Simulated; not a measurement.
# BHS (triplet): PBE, r2SCAN, PBE0, B3LYP, wB97M-V, B2PLYP over vertical spin and charge gaps, cc-pVTZ

How well do these functionals follow the top wave-function level for BHS (triplet) over vertical spin and charge gaps?

Computed with an electronic-structure code, Gaussian basis. Level: cc-pVTZ, all electrons in the functionals, frozen cores in the correlation of double hybrids and RPA.

The runs, in order: PBE, r2SCAN, PBE0, B3LYP, wB97M-V, B2PLYP, at charge 0, triplet; charge 0, singlet; charge 0, quintet; charge 1, doublet; charge 1, quartet.

10 further runs of the same task are left out: 4 for a known fault of the program, 6 set aside as unsound or not needed.

## Step 1: The system

The geometry is a PBE0/def2-TZVP stationary point (not a proven minimum).

3 atoms, charge 0, spin multiplicity 3.

Atoms are counted from 1 here; the program's logs count them from 0.

Bond lengths: B1–S2 1.769 Å, B1–H3 1.201 Å. Angles: S2–B1–H3 116.3°.

Geometry (Å):

```
B     0.00000   -0.19421    1.26605
S     0.00000    0.04025   -0.48770
H     0.00000    0.80267    1.93536
```

No dispersion term is added; wB97M-V holds VV10 nonlocal correlation. B3LYP takes the VWN-RPA correlation.

The geometry shown and the zero of energy belong to the point charge 0, triplet. The yardstick, UCCSDT(Q), and other wave-function levels (R restricted, U unrestricted, valence and pair active spaces) come from earlier runs.

## Step 2: PBE, charge 0, triplet

Contents of in.yaml:

```yaml
crystal:
  periodic: [false, false, false]
  atoms:
    - {symbol: B, position_ang: [0.000000, -0.194210, 1.266050]}
    - {symbol: S, position_ang: [0.000000, 0.040248, -0.487697]}
    - {symbol: H, position_ang: [0.000000, 0.802670, 1.935360]}
basis:
  gaussian: {orbitals: cc-pVTZ}
magnetization: {spin_polarized: true, initial_magnetization: 2}
hamiltonian: {xc: {name: PBE}}
output: {orbitals: {seedname: orbitals}}
```

Command:

```
> dft run in.yaml --threads 1 --pin off --events-out ev --progress --plain --max-ram 2816MiB --backend cpu
```

The log of the run (excerpt; [...] marks lines left out):

```text
Functional definition: PBE
  name "PBE"
  cite "Perdew, Burke & Ernzerhof, Phys. Rev. Lett. 77, 3865 (1996) doi:10.1103/PhysRevLett.77.3865"
  parent pbe
[...]
540 factors; their error is unknown
[...]
mean field -11519.49186025 eV, -423.3335176720 hartree, gradient 3.1e-5 eV, S^2 2.004709; 4 other end points of the search recorded, 0 dependent functions left out
reference -11519.49189008 eV, -423.3335187685 hartree; 12, 10 occupied and 66, 68 virtual orbitals, 540 factors
Total energy: -11519.49189008 eV, -423.3335187685 hartree
```

Run time: 2.4 s. Hardware: 1 thread of AMD EPYC 7R13, shared host.

From the report: ⟨S²⟩ of the determinant 2.005 (pure triplet: 2.00).

## Step 3: PBE, charge 0, singlet

Changes to in.yaml since step 2:

```diff
@@ -8,3 +8,3 @@
   gaussian: {orbitals: cc-pVTZ}
-magnetization: {spin_polarized: true, initial_magnetization: 2}
+magnetization: {spin_polarized: true, initial_magnetization: 0}
 hamiltonian: {xc: {name: PBE}}
```

Same command.

The log of the run (excerpt; [...] marks lines left out):

```text
Functional definition: PBE
  name "PBE"
  cite "Perdew, Burke & Ernzerhof, Phys. Rev. Lett. 77, 3865 (1996) doi:10.1103/PhysRevLett.77.3865"
  parent pbe
[...]
540 factors; their error is unknown
[...]
mean field -11521.44825176 eV, -423.4054137340 hartree, gradient 5.1e-6 eV, S^2 0.000000; 1 other end points of the search recorded, 0 dependent functions left out
reference -11521.44828020 eV, -423.4054147790 hartree; 11, 11 occupied and 67, 67 virtual orbitals, 540 factors
Total energy: -11521.44828020 eV, -423.4054147790 hartree
```

Wall time 1.1 s (1 thread of AMD EPYC 7R13, shared host).

From the report: ⟨S²⟩ of the determinant 0.000 (pure singlet: 0.00).

From charge 0, triplet: -45.1 kcal/mol.

## Step 4: PBE, charge 0, quintet

Changes to in.yaml since step 3:

```diff
@@ -8,3 +8,3 @@
   gaussian: {orbitals: cc-pVTZ}
-magnetization: {spin_polarized: true, initial_magnetization: 0}
+magnetization: {spin_polarized: true, initial_magnetization: 4}
 hamiltonian: {xc: {name: PBE}}
```

Same command.

The log of the run (excerpt; [...] marks lines left out):

```text
Functional definition: PBE
  name "PBE"
  cite "Perdew, Burke & Ernzerhof, Phys. Rev. Lett. 77, 3865 (1996) doi:10.1103/PhysRevLett.77.3865"
  parent pbe
[...]
540 factors; their error is unknown
[...]
mean field -11515.19398888 eV, -423.1755738125 hartree, gradient 6.2e-6 eV, S^2 6.005177; 5 other end points of the search recorded, 0 dependent functions left out
reference -11515.19402180 eV, -423.1755750221 hartree; 13, 9 occupied and 65, 69 virtual orbitals, 540 factors
Total energy: -11515.19402180 eV, -423.1755750221 hartree
```

Wall time 2.6 s (1 thread of AMD EPYC 7R13, shared host).

From the report: ⟨S²⟩ of the determinant 6.005 (pure quintet: 6.00).

From charge 0, triplet: +99.1 kcal/mol.

## Step 5: PBE, charge 1, doublet

Changes to in.yaml since step 4:

```diff
@@ -8,3 +8,4 @@
   gaussian: {orbitals: cc-pVTZ}
-magnetization: {spin_polarized: true, initial_magnetization: 4}
+total_charge: 1
+magnetization: {spin_polarized: true, initial_magnetization: 1}
 hamiltonian: {xc: {name: PBE}}
```

Launched as before.

The log of the run (excerpt; [...] marks lines left out):

```text
Functional definition: PBE
  name "PBE"
  cite "Perdew, Burke & Ernzerhof, Phys. Rev. Lett. 77, 3865 (1996) doi:10.1103/PhysRevLett.77.3865"
  parent pbe
[...]
540 factors; their error is unknown
[...]
mean field -11510.91225904 eV, -423.0182231432 hartree, gradient 4.7e-6 eV, S^2 0.756710; 4 other end points of the search recorded, 0 dependent functions left out
reference -11510.91228895 eV, -423.0182242424 hartree; 11, 10 occupied and 67, 68 virtual orbitals, 540 factors
Total energy: -11510.91228895 eV, -423.0182242424 hartree
```

Run time: 2.9 s. Hardware: 1 thread of AMD EPYC 7R13, shared host.

From the report: ⟨S²⟩ of the determinant 0.757 (pure doublet: 0.75).

From charge 0, triplet: +197.9 kcal/mol.

## Step 6: PBE, charge 1, quartet

Changes to in.yaml since step 5:

```diff
@@ -9,3 +9,3 @@
 total_charge: 1
-magnetization: {spin_polarized: true, initial_magnetization: 1}
+magnetization: {spin_polarized: true, initial_magnetization: 3}
 hamiltonian: {xc: {name: PBE}}
```

Launched as before.

The log of the run (excerpt; [...] marks lines left out):

```text
Functional definition: PBE
  name "PBE"
  cite "Perdew, Burke & Ernzerhof, Phys. Rev. Lett. 77, 3865 (1996) doi:10.1103/PhysRevLett.77.3865"
  parent pbe
[...]
540 factors; their error is unknown
[...]
mean field -11508.41146172 eV, -422.9263205368 hartree, gradient 2.1e-5 eV, S^2 3.754236; 4 other end points of the search recorded, 0 dependent functions left out
reference -11508.41149414 eV, -422.9263217280 hartree; 12, 9 occupied and 66, 69 virtual orbitals, 540 factors
Total energy: -11508.41149414 eV, -422.9263217280 hartree
```

It took 1.7 s on 1 thread of AMD EPYC 7R13, shared host.

From the report: ⟨S²⟩ of the determinant 3.754 (pure quartet: 3.75).

From charge 0, triplet: +255.5 kcal/mol.

## Step 7: r2SCAN, charge 0, triplet

Contents of in.yaml:

```yaml
crystal:
  periodic: [false, false, false]
  atoms:
    - {symbol: B, position_ang: [0.000000, -0.194210, 1.266050]}
    - {symbol: S, position_ang: [0.000000, 0.040248, -0.487697]}
    - {symbol: H, position_ang: [0.000000, 0.802670, 1.935360]}
basis:
  gaussian: {orbitals: cc-pVTZ}
magnetization: {spin_polarized: true, initial_magnetization: 2}
hamiltonian: {xc: {name: r2SCAN}}
output: {forces: true}
```

Launched as before.

The log of the run:

```text
Functional definition: r2SCAN
  name "r2SCAN"
  cite "Furness, Kaplan, Ning, Perdew & Sun, J. Phys. Chem. Lett. 11, 8208 (2020) doi:10.1021/acs.jpclett.0c02405"
  cite "Furness, Kaplan, Ning, Perdew & Sun, J. Phys. Chem. Lett. 11, 9248 (2020) doi:10.1021/acs.jpclett.0c03077"
  parent r2scan
  parameter k0 = 0.174
  parameter k1 = 0.065
  parameter a1 = 4.9479
  exchange = r2scan_x(k0 = k0, k1 = k1, a1 = a1)
  correlation = r2scan_c
540 factors; their error is unknown
mean field evaluation 1: about -11522.6335 eV, gradient 1.5e1 eV
mean field evaluation 2: about -11519.6763 eV, gradient 2.4e1 eV
mean field evaluation 4: about -11524.2530 eV, gradient 1.3e0 eV
mean field evaluation 8: about -11524.2410 eV, gradient 4.4e-2 eV
mean field evaluation 16: about -11524.2410 eV, gradient 5.1e-5 eV
mean field evaluation 32: about -11523.6295 eV, gradient 8.1e-1 eV
mean field -11524.24098379 eV, -423.5080447432 hartree, gradient 1.6e-5 eV, S^2 2.008499; 4 other end points of the search recorded, 0 dependent functions left out
the calculation of the forces begins
reference -11524.24099392 eV, -423.5080451156 hartree; 12, 10 occupied and 66, 68 virtual orbitals, 540 factors
Total energy: -11524.24099392 eV, -423.5080451156 hartree
Atom 0 at     0.000000    -0.194210     1.266050 Å, force    -0.000000    -0.078917     0.154875 eV/Å
Atom 1 at     0.000000     0.040248    -0.487697 Å, force     0.000000     0.049248    -0.115269 eV/Å
Atom 2 at     0.000000     0.802670     1.935360 Å, force     0.000000     0.029670    -0.039606 eV/Å
Dipole moment:    -0.000000     0.047854    -0.037970 e Å
```

Run time: 4.7 s. Hardware: 1 thread of AMD EPYC 7R13, shared host.

From the report: ⟨S²⟩ of the determinant 2.008 (pure triplet: 2.00).

## Step 8: r2SCAN, charge 0, singlet

Changes to in.yaml since step 7:

```diff
@@ -8,3 +8,3 @@
   gaussian: {orbitals: cc-pVTZ}
-magnetization: {spin_polarized: true, initial_magnetization: 2}
+magnetization: {spin_polarized: true, initial_magnetization: 0}
 hamiltonian: {xc: {name: r2SCAN}}
```

Launched as before.

The log of the run (excerpt; [...] marks lines left out):

```text
Functional definition: r2SCAN
  name "r2SCAN"
  cite "Furness, Kaplan, Ning, Perdew & Sun, J. Phys. Chem. Lett. 11, 8208 (2020) doi:10.1021/acs.jpclett.0c02405"
  cite "Furness, Kaplan, Ning, Perdew & Sun, J. Phys. Chem. Lett. 11, 9248 (2020) doi:10.1021/acs.jpclett.0c03077"
  parent r2scan
[...]
540 factors; their error is unknown
[...]
reference -11525.90086846 eV, -423.5690443799 hartree; 11, 11 occupied and 67, 67 virtual orbitals, 540 factors
Total energy: -11525.90086846 eV, -423.5690443799 hartree
Atom 0 at     0.000000    -0.194210     1.266050 Å, force     0.000000     2.708698    -5.179762 eV/Å
Atom 1 at     0.000000     0.040248    -0.487697 Å, force     0.000000    -1.626229     3.982196 eV/Å
Atom 2 at     0.000000     0.802670     1.935360 Å, force    -0.000000    -1.082469     1.197566 eV/Å
Dipole moment:    -0.000000     0.008220     0.300162 e Å
```

Wall time 11 s (1 thread of AMD EPYC 7R13, shared host).

From the report: ⟨S²⟩ of the determinant 0.025 (pure singlet: 0.00).

From charge 0, triplet: -38.3 kcal/mol.

## Step 9: r2SCAN, charge 0, quintet

Changes to in.yaml since step 8:

```diff
@@ -8,3 +8,3 @@
   gaussian: {orbitals: cc-pVTZ}
-magnetization: {spin_polarized: true, initial_magnetization: 0}
+magnetization: {spin_polarized: true, initial_magnetization: 4}
 hamiltonian: {xc: {name: r2SCAN}}
```

Launched as before.

The log of the run:

```text
Functional definition: r2SCAN
  name "r2SCAN"
  cite "Furness, Kaplan, Ning, Perdew & Sun, J. Phys. Chem. Lett. 11, 8208 (2020) doi:10.1021/acs.jpclett.0c02405"
  cite "Furness, Kaplan, Ning, Perdew & Sun, J. Phys. Chem. Lett. 11, 9248 (2020) doi:10.1021/acs.jpclett.0c03077"
  parent r2scan
  parameter k0 = 0.174
  parameter k1 = 0.065
  parameter a1 = 4.9479
  exchange = r2scan_x(k0 = k0, k1 = k1, a1 = a1)
  correlation = r2scan_c
540 factors; their error is unknown
mean field evaluation 1: about -11516.7930 eV, gradient 2.1e1 eV
mean field evaluation 2: about -11507.1601 eV, gradient 3.8e1 eV
mean field evaluation 4: about -11519.9760 eV, gradient 2.3e0 eV
mean field evaluation 8: about -11520.0177 eV, gradient 1.2e-1 eV
mean field evaluation 16: about -11519.9990 eV, gradient 1.8e-4 eV
mean field -11519.99898299 eV, -423.3521540890 hartree, gradient 2.6e-5 eV, S^2 6.009609; 1 other end points of the search recorded, 0 dependent functions left out
the calculation of the forces begins
reference -11519.99899369 eV, -423.3521544825 hartree; 13, 9 occupied and 65, 69 virtual orbitals, 540 factors
Total energy: -11519.99899369 eV, -423.3521544825 hartree
Atom 0 at     0.000000    -0.194210     1.266050 Å, force     0.000000    -1.633096     3.525892 eV/Å
Atom 1 at     0.000000     0.040248    -0.487697 Å, force     0.000000     0.909052    -3.154759 eV/Å
Atom 2 at     0.000000     0.802670     1.935360 Å, force    -0.000000     0.724044    -0.371133 eV/Å
Dipole moment:    -0.000000     0.130890    -0.577075 e Å
```

Run time: 2.6 s. Hardware: 1 thread of AMD EPYC 7R13, shared host.

From the report: ⟨S²⟩ of the determinant 6.010 (pure quintet: 6.00).

From charge 0, triplet: +97.8 kcal/mol.

## Step 10: r2SCAN, charge 1, doublet

Changes to in.yaml since step 9:

```diff
@@ -8,4 +8,4 @@
   gaussian: {orbitals: cc-pVTZ}
-magnetization: {spin_polarized: true, initial_magnetization: 4}
+total_charge: 1
+magnetization: {spin_polarized: true, initial_magnetization: 1}
 hamiltonian: {xc: {name: r2SCAN}}
-output: {forces: true}
```

Same command.

The log of the run (excerpt; [...] marks lines left out):

```text
Functional definition: r2SCAN
  name "r2SCAN"
  cite "Furness, Kaplan, Ning, Perdew & Sun, J. Phys. Chem. Lett. 11, 8208 (2020) doi:10.1021/acs.jpclett.0c02405"
  cite "Furness, Kaplan, Ning, Perdew & Sun, J. Phys. Chem. Lett. 11, 9248 (2020) doi:10.1021/acs.jpclett.0c03077"
  parent r2scan
[...]
540 factors; their error is unknown
[...]
mean field -11515.43307305 eV, -423.1843599938 hartree, gradient 5.6e-6 eV, S^2 0.764529; 4 other end points of the search recorded, 0 dependent functions left out
reference -11515.43308366 eV, -423.1843603838 hartree; 11, 10 occupied and 67, 68 virtual orbitals, 540 factors
Total energy: -11515.43308366 eV, -423.1843603838 hartree
```

Wall time 6.5 s (1 thread of AMD EPYC 7R13, shared host).

From the report: ⟨S²⟩ of the determinant 0.765 (pure doublet: 0.75).

From charge 0, triplet: +203.1 kcal/mol.

## Step 11: r2SCAN, charge 1, quartet

Changes to in.yaml since step 10:

```diff
@@ -9,3 +9,4 @@
 total_charge: 1
-magnetization: {spin_polarized: true, initial_magnetization: 1}
+magnetization: {spin_polarized: true, initial_magnetization: 3}
 hamiltonian: {xc: {name: r2SCAN}}
+output: {forces: true}
```

Same command.

The log of the run:

```text
Functional definition: r2SCAN
  name "r2SCAN"
  cite "Furness, Kaplan, Ning, Perdew & Sun, J. Phys. Chem. Lett. 11, 8208 (2020) doi:10.1021/acs.jpclett.0c02405"
  cite "Furness, Kaplan, Ning, Perdew & Sun, J. Phys. Chem. Lett. 11, 9248 (2020) doi:10.1021/acs.jpclett.0c03077"
  parent r2scan
  parameter k0 = 0.174
  parameter k1 = 0.065
  parameter a1 = 4.9479
  exchange = r2scan_x(k0 = k0, k1 = k1, a1 = a1)
  correlation = r2scan_c
540 factors; their error is unknown
mean field evaluation 1: about -11511.3529 eV, gradient 1.7e1 eV
mean field evaluation 2: about -11509.7551 eV, gradient 2.0e1 eV
mean field evaluation 4: about -11513.1730 eV, gradient 8.8e-1 eV
mean field evaluation 8: about -11513.1559 eV, gradient 5.8e-2 eV
mean field evaluation 16: about -11513.1559 eV, gradient 5.6e-5 eV
mean field -11513.15588125 eV, -423.1006747387 hartree, gradient 5.6e-5 eV, S^2 3.758365; 1 other end points of the search recorded, 0 dependent functions left out
the calculation of the forces begins
reference -11513.15589251 eV, -423.1006751522 hartree; 12, 9 occupied and 66, 69 virtual orbitals, 540 factors
Total energy: -11513.15589251 eV, -423.1006751522 hartree
Atom 0 at     0.000000    -0.194210     1.266050 Å, force     0.000000    -0.762464     3.314995 eV/Å
Atom 1 at     0.000000     0.040248    -0.487697 Å, force    -0.000000     0.619297    -3.035582 eV/Å
Atom 2 at     0.000000     0.802670     1.935360 Å, force    -0.000000     0.143168    -0.279413 eV/Å
Dipole moment:    -0.000000     0.035619     0.107354 e Å
```

It took 2.5 s on 1 thread of AMD EPYC 7R13, shared host.

From the report: ⟨S²⟩ of the determinant 3.758 (pure quartet: 3.75).

From charge 0, triplet: +255.6 kcal/mol.

## Step 12: PBE0, charge 0, triplet

Changes to in.yaml since step 11:

```diff
@@ -8,5 +8,4 @@
   gaussian: {orbitals: cc-pVTZ}
-total_charge: 1
-magnetization: {spin_polarized: true, initial_magnetization: 3}
-hamiltonian: {xc: {name: r2SCAN}}
-output: {forces: true}
+magnetization: {spin_polarized: true, initial_magnetization: 2}
+hamiltonian: {xc: {name: PBE0}}
+output: {forces: true, orbitals: {seedname: orbitals}}
```

Same command.

The log of the run (excerpt; [...] marks lines left out):

```text
Functional definition: PBE0
  name "PBE0"
  cite "Adamo & Barone, J. Chem. Phys. 110, 6158 (1999) doi:10.1063/1.478522"
  cite "Perdew, Burke & Ernzerhof, Phys. Rev. Lett. 77, 3865 (1996) doi:10.1103/PhysRevLett.77.3865"
  parent pbe
[...]
556 factors; their error is unknown
[...]
mean field -11520.58765796 eV, -423.3737874951 hartree, gradient 2.3e-5 eV, S^2 2.005975; 1 other end points of the search recorded, 0 dependent functions left out
[...]
reference -11520.58768063 eV, -423.3737883284 hartree; 12, 10 occupied and 66, 68 virtual orbitals, 556 factors
Total energy: -11520.58768063 eV, -423.3737883284 hartree
Atom 0 at     0.000000    -0.194210     1.266050 Å, force    -0.000000    -0.003952     0.105416 eV/Å
Atom 1 at     0.000000     0.040248    -0.487697 Å, force     0.000000     0.015596    -0.091739 eV/Å
Atom 2 at     0.000000     0.802670     1.935360 Å, force     0.000000    -0.011645    -0.013677 eV/Å
Dipole moment:    -0.000000     0.053901    -0.038805 e Å
```

It took 1.5 s on 1 thread of AMD EPYC 7R13, shared host.

From the report: ⟨S²⟩ of the determinant 2.006 (pure triplet: 2.00).

The fields below are evaluated on a grid from the run's orbitals.

Frontier orbitals at PBE0/cc-pVTZ (alpha spin), with the share of their density that lies nearest to each atom:

| orbital | energy (eV) | lies on |
| --- | --- | --- |
| HOMO | -6.14 | B1 65 %; S2 24 %; H3 12 % |
| LUMO | -1.77 | B1 64 %; S2 22 %; H3 14 % |

ELF in a plane through or near 3 of the atoms.

Ten even steps from '0' (0.00) to '9' (1.00):
```
0000000000000011000000000000
0000000000001245431000000000
0000000000002578874200000000
0000000000014899998520000000
0000000000015899998520000000
0000011110125899987520000000
0000134432236778886420000000
0001356665566422576421000000
0013578732588286388874100000
0013678434178432899997300000
0014687358258648999999610000
0013688435246448999999610000
0013578876653126999999500000
0002478888752014899997200000
0001357787631001589873000000
0000135665420000135420000000
0000012333210000000000000000
0000000000000000000000000000
0000000000000000000000000000
0000000000000000000000000000
```
The map spans 8.0 Å across and 6.2 Å up, centred on the molecule. Atoms in the plane (x, y in Å): B1 (0.2, 0.5), S2 (-1.4, -0.2), H3 (1.1, -0.3).

log10 of the density (e/Å³) in the same plane.

Ten even steps from '0' (-4.0) to '9' (1.8):
```
0000000000111222211110000000
0000000011122222222111000000
0000001111223333332221000000
0001112222334444443322100000
0011223333444555544332110000
0112233444455555554432210000
0122344555555666655433210000
1123445556666666665443211000
1233456666766788666543321000
1234556788777677766554321000
1234556799876666776654321000
1234556789866666676654321000
1233456666665555555543221000
1223445666655444454433211000
0123344555544433443332210000
0112334444443333333222100000
0012233333333222222211100000
0001112222221111111100000000
0000011111111000000000000000
0000000000000000000000000000
```
The map spans 8.0 Å across and 6.2 Å up, centred on the molecule. Atoms in the plane (x, y in Å): B1 (0.2, 0.5), S2 (-1.4, -0.2), H3 (1.1, -0.3).

On the surface of density 0.002 e/bohr³ the electrostatic potential runs from -0.41 to 0.98 V.

The spin density lies nearest to S2 51 %; B1 43 %; H3 6 %.

## Step 13: PBE0, charge 0, singlet

Changes to in.yaml since step 12:

```diff
@@ -8,3 +8,3 @@
   gaussian: {orbitals: cc-pVTZ}
-magnetization: {spin_polarized: true, initial_magnetization: 2}
+magnetization: {spin_polarized: true, initial_magnetization: 0}
 hamiltonian: {xc: {name: PBE0}}
```

Same command.

The log of the run (excerpt; [...] marks lines left out):

```text
Functional definition: PBE0
  name "PBE0"
  cite "Adamo & Barone, J. Chem. Phys. 110, 6158 (1999) doi:10.1063/1.478522"
  cite "Perdew, Burke & Ernzerhof, Phys. Rev. Lett. 77, 3865 (1996) doi:10.1103/PhysRevLett.77.3865"
  parent pbe
[...]
556 factors; their error is unknown
[...]
mean field -11522.24947663 eV, -423.4348582050 hartree, gradient 3.7e-6 eV, S^2 0.000000; 2 other end points of the search recorded, 0 dependent functions left out
[...]
reference -11522.24949787 eV, -423.4348589856 hartree; 11, 11 occupied and 67, 67 virtual orbitals, 556 factors
Total energy: -11522.24949787 eV, -423.4348589856 hartree
Atom 0 at     0.000000    -0.194210     1.266050 Å, force    -0.000000     2.790652    -5.500040 eV/Å
Atom 1 at     0.000000     0.040248    -0.487697 Å, force     0.000000    -1.695268     4.253498 eV/Å
Atom 2 at     0.000000     0.802670     1.935360 Å, force    -0.000000    -1.095385     1.246541 eV/Å
Dipole moment:    -0.000000     0.003812     0.324486 e Å
```

Run time: 2.5 s. Hardware: 1 thread of AMD EPYC 7R13, shared host.

From the report: ⟨S²⟩ of the determinant 0.000 (pure singlet: 0.00).

From charge 0, triplet: -38.3 kcal/mol.

## Step 14: PBE0, charge 0, quintet

Changes to in.yaml since step 13:

```diff
@@ -8,3 +8,3 @@
   gaussian: {orbitals: cc-pVTZ}
-magnetization: {spin_polarized: true, initial_magnetization: 0}
+magnetization: {spin_polarized: true, initial_magnetization: 4}
 hamiltonian: {xc: {name: PBE0}}
```

The command is unchanged.

The log of the run (excerpt; [...] marks lines left out):

```text
Functional definition: PBE0
  name "PBE0"
  cite "Adamo & Barone, J. Chem. Phys. 110, 6158 (1999) doi:10.1063/1.478522"
  cite "Perdew, Burke & Ernzerhof, Phys. Rev. Lett. 77, 3865 (1996) doi:10.1103/PhysRevLett.77.3865"
  parent pbe
[...]
556 factors; their error is unknown
[...]
mean field -11516.30200093 eV, -423.2162925042 hartree, gradient 3.2e-5 eV, S^2 6.007049; 1 other end points of the search recorded, 0 dependent functions left out
[...]
reference -11516.30202567 eV, -423.2162934134 hartree; 13, 9 occupied and 65, 69 virtual orbitals, 556 factors
Total energy: -11516.30202567 eV, -423.2162934134 hartree
Atom 0 at     0.000000    -0.194210     1.266050 Å, force    -0.000000    -1.366067     3.544538 eV/Å
Atom 1 at     0.000000     0.040248    -0.487697 Å, force     0.000000     0.840581    -3.162332 eV/Å
Atom 2 at     0.000000     0.802670     1.935360 Å, force     0.000000     0.525486    -0.382207 eV/Å
Dipole moment:    -0.000000     0.130815    -0.629144 e Å
```

It took 1.4 s on 1 thread of AMD EPYC 7R13, shared host.

From the report: ⟨S²⟩ of the determinant 6.007 (pure quintet: 6.00).

From charge 0, triplet: +98.8 kcal/mol.

(Part 1 of 3 ends here.)
